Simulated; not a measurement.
A calculation on rutile CrO2 returned lattice constant a 4.404 Å, lattice parameter c 2.912 Å, magnetic moment on each Cr site 1.83 μB.

For reference: lattice constant a 4.419 Å (measured, room temperature, not corrected to a static lattice; as tabulated in Hiroi (2015), arXiv:1503.02262); lattice parameter c 2.915 Å (measured, room temperature, no zero-point or thermal correction; as tabulated in Hiroi (2015), arXiv:1503.02262).

**Question.** Which level of theory produced these numbers?
A. LDA
B. r²SCAN
C. PBE+U

**Answer.** B, r²SCAN

The others give: PBE+U 4.480 Å, 2.971 Å, 2.09 μB; LDA 4.353 Å, 2.856 Å, 1.64 μB.

Unless a cell is named, each level is at its own relaxed cell (LDA 9.02, PBE+U 9.94, r²SCAN 9.41 Å³/atom).

Spin-polarised runs: PBE+U (parallel moments), LDA (parallel moments), r²SCAN (parallel moments).

The program's density-functional and Hartree–Fock values are scalar-relativistic unless marked +SOC, with PAW data made under PBE.
